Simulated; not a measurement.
In plane-wave PAW PBEsol, BeTe in the zinc blende structure (F-43m) relaxes to a = 5.605 Å. Be has 4 nearest neighbours from 2.43 Å (tetrahedral); Te has 4 nearest neighbours from 2.43 Å (tetrahedral). Against the elements it lies at -0.35 eV/atom, with no fitted shifts.

The Kohn–Sham gap is 1.84 eV (indirect). The valence maximum lies at Γ and the conduction minimum at X (3 equivalent valleys). HSE06 on the same cell gives 2.62 eV. Gap from PBEsol with spin–orbit coupling: 1.54 eV. Electrons at the band edge weigh 0.25, 0.25, 1.4 mₑ (principal values).

An equation-of-state fit gives a bulk modulus of 60.3 GPa. The relaxed-ion elastic constants in GPa are C11 = 100, C12 = 40.4, C44 = 50.6. The elastic constants imply a Debye temperature near 332 K. Perturbation theory gives ε∞ = 7.54. Born charges are Be +1.31, Te -1.31 e.

Measured, for comparison: gap (eV) 2.80 [temperature not stated; as given in arXiv:1807.05623] against 1.84 (1.54 with spin–orbit coupling); HSE06 2.62; a (Å) 5.626 [temperature not stated; as given in Fabio Bernardini, Maria Peressi, Vincenzo Fiorentini, Physical review. B, Condensed matter (2000), arXiv:cond-mat/0007180] against 5.605; B₀ (GPa) 67.0 [room temperature; as given in arXiv:2303.01780] against 60.3. The calculation is for a static lattice.

The PBEsol relaxation kept the symmetry of its start. The references are the lowest solids computed at this level, not always the standard phases. Scalar-relativistic: spin–orbit coupling is off unless named, which matters more the heavier the elements.

Potentials: the earlier of the program's two PAW sets. The files were generated under PBE; for other functionals the program regenerates the frozen cores, and for LDA and PBEsol the local potential too.
